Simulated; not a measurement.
Relaxed-ion elastic tensor of Mg2Sn (fluorite or antifluorite type, Fm-3m) in GPa (Voigt order), LDA (plane waves, PAW); density 3.76 g/cm³, 24.66 Å³ per atom.

```
80.1  29.8  29.8   0.0   0.0   0.0
29.8  80.1  29.8   0.0   0.0   0.0
29.8  29.8  80.1   0.0   0.0   0.0
 0.0   0.0   0.0  33.2   0.0   0.0
 0.0   0.0   0.0   0.0  33.2   0.0
 0.0   0.0   0.0   0.0   0.0  33.2
```

Task: Is the crystal mechanically stable?

Result: Yes: the smallest eigenvalue of C is 33.2 GPa.

Task: Work out the Voigt, Reuss and Hill averages.

Result: K_V = 46.6, K_R = 46.6, K_H = 46.6; G_V = 30.0, G_R = 29.5, G_H = 29.7 GPa.

Task: Give Young's modulus, Poisson's ratio, Pugh's ratio and the universal anisotropy index.

Result: E = 9KG/(3K + G) = 73.5 GPa; ν = 0.24; K/G = 1.57 (brittle by the Pugh limit of 1.75); A_U = 5G_V/G_R + K_V/K_R − 6 = 0.09.

Task: Estimate the sound speeds and the Debye temperature.

Result: v_l = √((K + 4G/3)/ρ) = 4790 m/s, v_t = √(G/ρ) = 2810 m/s, mean 3120 m/s; Θ = (h/k)(3n/4πV)^(1/3) v_m = 319 K.

Task: Give the Zener ratio and Young's modulus along [100], [110] and [111].

Result: A = 2C44/(C11 − C12) = 1.32; 1/E = S11 − 2(S11 − S12 − S44/2)Γ with Γ = 0, 1/4, 1/3 gives 64.0, 75.6, 80.5 GPa.

Task: Solve the Christoffel equation for the three sound speeds along [100], [110], [111].

Result: Eigenvalues of C_ijkl n_j n_l equal ρv². In km/s, slowest first: [100] 2.97, 2.97, 4.62; [110] 2.59, 2.97, 4.85; [111] 2.72, 2.72, 4.92.

The LDA relaxation kept the symmetry of its start; of distortions, only those at the zone centre were tested. The volume moved by -16 % from the start of the relaxation. The measured gap is 0.36 eV (indirect, Γ–X; temperature not stated; as given in Byungki Ryu, Sungjin Park, Eun-Ae Choi et al., Journal of the Korean Physical Society (2019), arXiv:1905.06140), which this level misses. As this level gives no gap, shear constants depend on the k-mesh and smearing (Fermi–Dirac, 0.1 eV here). Spin–orbit coupling is left out wherever it is not named.

Potentials: the later of the program's two PAW sets.
